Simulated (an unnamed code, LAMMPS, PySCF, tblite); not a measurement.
Ladder of methods for the equilibrium lattice constant a of rock-salt LiF

Reference value: 3.972 Å (measured, static lattice: zero-point anharmonic expansion removed, sources range from 3.964 to 3.974; as tabulated in Mejia-Rodriguez and Trickey (2018), arXiv:1807.09216).

```json
[
 {"level (code)": "EIM (LAMMPS)", "value (Å)": "4.018"},
 {"level (code)": "GFN2-xTB (tblite)", "value (Å)": "…"},
 {"level (code)": "PBE (unnamed code)", "value (Å)": "4.068"},
 {"level (code)": "PBE-D3(BJ) (unnamed code)", "value (Å)": "…"},
 {"level (code)": "r²SCAN (unnamed code)", "value (Å)": "3.990"},
 {"level (code)": "Hartree–Fock (PySCF)", "value (Å)": "3.994 ± 0.02"},
 {"level (code)": "MP2 (PySCF)", "value (Å)": "4.031 ± 0.02"}
]
```

### Question
Some entries are withheld; supply them.

### Answer

- GFN2-xTB (tblite), value (Å): 5.070
- PBE-D3(BJ) (unnamed code), value (Å): 4.000

Errors against the reference: EIM +1.16 %, GFN2-xTB +28 %, PBE +2.42 %, PBE-D3(BJ) +0.70 %, r²SCAN +0.45 %, Hartree–Fock +0.55 %, MP2 +1.49 %.

Leaving aside EIM, which can be fitted to such values or carry a doubt: The closest printed value in this table is that of r²SCAN (+0.45 %), but Hartree–Fock (+0.55 %) can't be ranked against it within its bar of 0.02 Å. GFN2-xTB (+28 %) misses by most. All 6 levels lie above the reference.

A ± on a computed value is a rough bar: the spread of its extrapolation, a floor set from checks against published values, or a statistical error. GFN2-xTB: the cell moved over 20 % in volume from its start. GFN2-xTB: the method was fitted mainly to molecules. GFN2-xTB: the run uses a supercell at the zone centre in place of a k mesh. Cutoffs differ between the levels. The unnamed code's density-functional and Hartree–Fock values are scalar-relativistic unless marked +SOC, with PAW data made under PBE.

Empirical potentials (EIM) are fitted to chosen data, which need not cover the solid at hand: agreement can be built in, and what lay outside the fit can be far off.

Differences are worked out from the printed values.
